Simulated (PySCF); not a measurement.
## `[C-]#[N+]C`: ΔSCF against reference XPS values

The experiment to reproduce (core binding energies): C 1s of C1 292.37 eV [2]; C 1s of C3 293.35 eV [2]; N 1s of N2 (atom 2) 406.67 eV [2]. Sources and the comparison follow the method.

Species: C2H3N.
SMILES with atom numbers: `[C-:1]#[N+:2][CH3:3]`

Structure used (PBE0-D3(BJ)/def2-TZVP), in Å, numbered top down from 1:
```
atom  x, y, z in Å
C1     2.0719    0.3266   -0.0642
N2     0.9228    0.1428   -0.0328
C3    -0.4682   -0.0806    0.0055
H4    -0.7530   -0.7815   -0.7803
H5    -0.7504   -0.4971    0.9733
H6    -0.9993    0.8599   -0.1462
```

Theory: delta-SCF UKS SCAN, pcX-3 on the ionised atom, pcseg-2 elsewhere, spin-free X2C (PySCF). Each binding energy is the total energy of the core-ionised species, with the hole localised on one atom, minus that of the ground state; both are solved self-consistently, so orbital relaxation is included.

```csv
atom,environment,level,this calculation (eV),reference (eV),difference (eV),source
C1,isocyanide carbon,C 1s,292.15,292.33,-0.18,[1]
C1,isocyanide carbon,C 1s,292.15,292.37,-0.22,[2]
C1,isocyanide carbon,C 1s,292.15,293.69,-1.54,[3]
C3,N-methyl carbon,C 1s,293.31,293.35,-0.04,[2]
C3,N-methyl carbon,C 1s,293.31,293.36,-0.05,[1]
C3,N-methyl carbon,C 1s,293.31,294.50,-1.19,[3]
N2,isocyanide nitrogen,N 1s,406.60,406.67,-0.07,[2]
N2,isocyanide nitrogen,N 1s,406.60,406.71,-0.11,[1]
N2,isocyanide nitrogen,N 1s,406.60,408.27,-1.67,[3]
```

[1] computed, CVS-FCI/ACVTZ, gas; Reference energies for non-relativistic core ionization potentials, arXiv:2604.05920 Note: vertical, non-relativistic; basis ACVTZ (aug-cc-pCVXZ family as the paper defines it).
[2] measured, gas; Reference energies for non-relativistic core ionization potentials, arXiv:2604.05920
[3] computed, CVS-FCI/ACVDZ, gas; Reference energies for non-relativistic core ionization potentials, arXiv:2604.05920 Note: vertical, non-relativistic; basis ACVDZ (aug-cc-pCVXZ family as the paper defines it).

Task: How far is it from the measured entries?

Result: Over the 3 different measured values (3 distinct lines) the mean signed difference is -0.11 eV, the mean unsigned one 0.11 eV and the largest 0.22 eV; the computed references in the table aren't counted. The calculation is vertical and has no vibrational structure, and measured positions depend on the energy calibration.

Lowest listed C 1s: C1, bonded to N (triple bond). Highest, 1.16 eV above it: C3, bonded to N and 3 H. Summing the Pauling electronegativity differences to the bonded atoms, each weighted by its formal bond order, gives +1.47 for the lowest site and -0.56 for the highest; the largest sum, +1.47, belongs to C1, 1.16 eV below the top. The smallest sum, -0.56, belongs to C3, 1.16 eV above the lowest.

Spin contamination (⟨S²⟩ against 0.75 for a pure doublet) is marked for C 1s of C1 (0.85), which makes this value less certain. Isolated species at its PBE0-D3(BJ)/def2-TZVP geometry, gas phase.

Time and hardware: the PySCF run behind this (6 atoms in its input) took 9.6 s (wall time) on one thread of AMD EPYC 9R45, with a peak memory of 0.56 GiB. The host was shared, so the time is rough.
